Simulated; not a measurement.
# Computed properties of Ca

Ca:
```cif
data_Ca4
_chemical_formula_sum 'Ca4'
_space_group_name_H-M_alt 'Fm-3m'
_space_group_IT_number 225
_space_group_name_Hall '-F 4 2 3'
_cell_length_a 5.56666
_cell_length_b 5.56666
_cell_length_c 5.56666
_cell_angle_alpha 90.000
_cell_angle_beta 90.000
_cell_angle_gamma 90.000
loop_
_atom_site_label
_atom_site_type_symbol
_atom_site_symmetry_multiplicity
_atom_site_Wyckoff_symbol
_atom_site_fract_x
_atom_site_fract_y
_atom_site_fract_z
_atom_site_occupancy
Ca1 Ca 4 a 0.00000 0.00000 0.00000 1
```
(The calculation used a cell of 1 atom; values per cell refer to that cell.)

Space group Fm-3m (No. 225), fcc (Cu type); conventional cell a = 5.567 Å, b = 5.567 Å, c = 5.567 Å, α = 90.00°, β = 90.00°, γ = 90.00°.

Method: plane-wave PAW r²SCAN. Geometry: relaxed at this level of theory. Other levels are named where they apply.

### Cell and energy

```yaml
volume_per_atom: 43.12 Å³
density: 1.54 g/cm³
```

### Electronic structure

```yaml
electronic_character: metallic (no gap)
Density of states at the Fermi level: 1.3 states/eV per atom (mean over ±0.08 eV)
```

### Mechanics

```yaml
Bulk modulus (Birch–Murnaghan fit): 17.9 GPa
Pressure derivative B′: 3.3
Elastic constants (relaxed ions, GPa): C11 = 22.6, C12 = 15.6, C44 = 17.5
mechanical_stability: stable (all eigenvalues of C positive)
hill_bulk_and_shear_moduli: 17.9 and 9.3 GPa
Young's modulus: 23.7 GPa
Poisson's ratio: 0.28
debye_temperature_from_the_elastic_constants: 232 K
```

Measured values beside these (the calculation is for a static lattice, so differences also hold thermal and zero-point effects unless the basis says static lattice):

| quantity | measured | r²SCAN | basis and source |
|---|---|---|---|
| a (Å) | 5.553 | 5.567 | static lattice; 0 K; as given in Gábor I. Csonka, John P. Perdew, Adrienn Ruzsinszky et al., Physical Review B (2009), arXiv:0903.4037 |
| B₀ (GPa) | 18.6 | 17.9 | static lattice; 0 K; corrected for temperature and zero-point phonon effects; sources disagree; as given in H. Levämäki, M. P. J. Punkkinen, K. Kokko et al., Physical Review B (2014), arXiv:1402.3671 |
| C44 (GPa) | 16.0 | 17.5 | temperature not stated; as given in Travis E. Jones, Mark E. Eberhart, Dennis P. Clougherty, Physical Review Letters (2010), arXiv:1012.0803 |

The cell was relaxed with r²SCAN under the symmetry of its start. As this level gives no gap, shear constants depend on the k-mesh and smearing (Fermi–Dirac, 0.1 eV here).

Potentials: the earlier of the program's two PAW sets. The files were generated under PBE; for other functionals the program regenerates the frozen cores, and for LDA and PBEsol the local potential too.
